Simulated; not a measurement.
Cubic BN, relaxed (plane waves) with several semilocal functionals. Each gives its own volume and its own bulk modulus:

```csv
level,V0 (Å³/atom),bulk modulus (GPa),ln V0,ln B0
PBEsol-D3(BJ),5.799,393,1.7577,5.9738
PBE-D3(BJ),5.864,381,1.7688,5.9428
r²SCAN+rVV10,5.865,395,1.7690,5.9789
r²SCAN,5.879,392,1.7714,5.9713
rVV10,6.021,363,1.7953,5.8944
BLYP,6.064,355,1.8024,5.8721
```

**Question.** Fit a straight line to ln B0 against ln V0. What does it predict for r²SCAN-D4, whose volume is 5.845 Å³/atom?

**Answer.** With x = ln V0 and y = ln B0: means 1.77743 and 5.93888; Σ(Δx Δy) = -0.00372, Σ(Δx²) = 0.00151, so the slope is -2.46. At x = 1.7656 the line gives y = 5.93888 + (-2.46) × (1.7656 − 1.77743) = 5.9680, or 391 GPa. The run with r²SCAN-D4 gives 398 GPa, +1.8 % from the line. The rows used scatter about it by up to 1.9 %, while the largest value lies 11 % above the smallest.

Measured: 410 GPa (measured, 0 K value with the zero-point phonon effect removed, sources range from 388 to 410; as tabulated in Mejia-Rodriguez and Trickey (2018), arXiv:1807.09216).

The program's density-functional and Hartree–Fock values are scalar-relativistic unless marked +SOC, with PAW data made under PBE.

The program is a code for electronic structure.
